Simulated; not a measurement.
Rutile CrO2: PBE at its full settings (plane-wave cutoff 520 eV, 12×12×18 k mesh (along the axes of the cell as run), Fermi–Dirac smearing 0.05 eV, spin-polarised with parallel moments, scalar-relativistic PAW data made under PBE) and at cheaper ones, in a cell of 6 atoms with Γ-centred meshes.

```json
[
 {"level and setting": "PBE", "lattice parameter a (Å)": "4.444", "c axis length (Å)": "2.921", "bulk modulus B0 (GPa)": "230"},
 {"level and setting": "PBE (2×2×2 k mesh)", "lattice parameter a (Å)": "(withheld)", "c axis length (Å)": "(withheld)", "bulk modulus B0 (GPa)": "(withheld)"}
]
```

Task: Complete the blanks.

Result: 
- PBE (2×2×2 k mesh), lattice parameter a (Å): 4.467
- PBE (2×2×2 k mesh), c axis length (Å): 2.912
- PBE (2×2×2 k mesh), bulk modulus B0 (GPa): 212

Largest shifts from the full settings: lattice constant a +0.52 % (PBE (2×2×2 k mesh)), against a difference of +0.57 % of the full result from the reference 4.419 Å (measured, room temperature, not corrected to a static lattice; as tabulated in Hiroi (2015), arXiv:1503.02262); lattice parameter c -0.31 % (PBE (2×2×2 k mesh)), against a difference of +0.21 % of the full result from the reference 2.915 Å (measured, room temperature, not corrected to a static lattice; as tabulated in Hiroi (2015), arXiv:1503.02262); bulk modulus -7.8 % (PBE (2×2×2 k mesh)), against a difference of -5.0 % of the full result from the reference 242 ± 2 GPa (measured, temperature not stated, not corrected to a static lattice, equation of state from high-pressure X-ray diffraction; as tabulated in Datta et al. (2023), arXiv:2307.04584).

The program's density-functional and Hartree–Fock values are scalar-relativistic unless marked +SOC, with PAW data made under PBE.

Run with cheap settings on purpose, which may leave them unconverged: PBE (2×2×2 k mesh).
